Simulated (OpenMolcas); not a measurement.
# PW6B95/cc-pCVTZ run of N2O (nitrous oxide)

Aim: the vertical ionisation energy of N2O (nitrous oxide) at PW6B95/cc-pCVTZ, from 2 runs. 

The calculation is run with OpenMolcas 26.06.

**Experimental background.**

NIST CCCBDB quotes, for the gas: dipole moment 0.17 D.

The runs below are set against these values where they give the same quantity.

**1. The structure to begin with**

N2O: 3 atoms, total charge 0, spin state singlet. SMILES: `N#[N+][O-]`. The coordinates come from a PBE0-D4/def2-TZVP relaxation.

Bond lengths: N1–N2 1.118 Å, N2–O3 1.174 Å. Angles: N1–N2–O3 180.0°.

**2. A single-point energy at PW6B95/cc-pCVTZ**

geom.xyz reads:

```xyz
3

N     -0.511700     1.001300    -0.167900
N     -0.008400     0.016500    -0.002800
O      0.520100    -1.017800     0.170700
```

job.input reads:

```
&GATEWAY
BasLib
$CurrDir
Coord
geom.xyz
Basis
cc-pCVTZ
Group
NoSym
&SEWARD
&SCF
KSDFT
HYB_MGGA_XC_PW6B95
PrOrbitals
0
```

The basis set cc-pCVTZ is read from a file made from the Basis Set Exchange's data (not shown).

On the command line:

```console
$ export MOLCAS_MEM=1860
$ pymolcas job.input > job.log
```

Output, cut to the lines that bear on the results:

```text
--- Start Module: gateway ---
[...]
--- Stop Module: gateway /rc=_RC_ALL_IS_WELL_ ---
--- Start Module: seward ---
[...]
      Basis functions          129
--- Stop Module: seward /rc=_RC_ALL_IS_WELL_ ---
[...]
--- Start Module: scf ---
[...]
       Convergence after  13 Iterations
[...]
::    Total KS-DFT energy                            -184.9498640941
[...]
      Total spin, S                                     0.0000000000
[...]
      Total electronic charge=   22.000000
      Total            charge=   -0.000000
[...]
      Dipole Moment (debye):
      Origin of the operator (angstrom)=    0.0235   -0.0461    0.0077
                   X= -2.1307E-02               Y=  4.1820E-02               Z= -7.0795E-03           Total=  4.7466E-02
      Quadrupole Moment (debye*angstrom):
[...]
--- Stop Module: scf /rc=_RC_ALL_IS_WELL_ ---
[...]
```

Wall time 22 s (1 thread of Arm Neoverse V2, shared host); peak memory 0.89 GiB.

**3. The doublet cation at the same level**

geom.xyz is that of step 2.

Edit job.input of step 2 so:

```diff
@@ -1 +1,2 @@
+>>> EXPORT MOLCAS_PRINT=2
 &GATEWAY
@@ -11,2 +12,7 @@
 &SCF
+UHF
+Charge
+1
+Spin
+2
 KSDFT
```

The basis set cc-pCVTZ is read from a file made from the Basis Set Exchange's data (not shown).

On the command line:

```console
$ export MOLCAS_MEM=1860
$ pymolcas job.input > job.log
```

Output, cut to the lines that bear on the results:

```text
--- Start Module: gateway ---
[...]
--- Stop Module: gateway /rc=_RC_ALL_IS_WELL_ ---
--- Start Module: seward ---
[...]
      Basis functions          129
--- Stop Module: seward /rc=_RC_ALL_IS_WELL_ ---
[...]
--- Start Module: scf ---
[...]
       Convergence after  23 Iterations
[...]
::    Total KS-DFT energy                            -184.4769820241
[...]
      Total spin, S                                     0.5096427815
[...]
      Total electronic charge=   21.000000
      Total            charge=    1.000000
[...]
      Dipole Moment (debye):
      Origin of the operator (angstrom)=    0.0235   -0.0461    0.0077
                   X= -6.9687E-02               Y=  1.3649E-01               Z= -2.2954E-02           Total=  1.5496E-01
      Center of Charge (angstrom)
[...]
--- Stop Module: scf /rc=_RC_ALL_IS_WELL_ ---
[...]
```

Run time: 42 s. Hardware: 1 thread of Arm Neoverse V2, shared host; peak memory 0.89 GiB.

**4. What came out**

At PW6B95/cc-pCVTZ:

| quantity | value |
| --- | --- |
| singlet N2O: total energy | -184.94986 Eh |
| singlet N2O: dipole moment | 0.05 D |
| singlet N2O: HOMO energy | -9.85 eV |
| singlet N2O: LUMO energy | 0.01 eV |
| singlet N2O: HOMO–LUMO gap | 9.86 eV |
| doublet cation: total energy | -184.47698 Eh |
| doublet cation: HOMO energy (highest over α and β) | -19.65 eV |
| doublet cation: LUMO energy (lowest over α and β) | -15.92 eV |
| doublet cation: ⟨S²⟩ | 0.769 |
| vertical ionisation energy (to the doublet cation) | 12.868 eV |

**Reading.** This program's gradients are faulty for this kind of reference, so any forces in the log (doublet cation) can't be trusted; the energy can. The vertical ionisation energy comes to 12.87 eV (1242 kJ/mol). The negative HOMO energy of the first species, 9.85 eV, lies 3.01 eV below that difference. Mulliken charges (singlet N2O) run from -0.22 on O3 to +0.32 on N2; they depend strongly on the basis. At PW6B95/cc-pCVTZ: Experiment gives 0.17 D for the dipole moment (NIST CCCBDB), so the computed value is 0.12 D (72 %) too low.
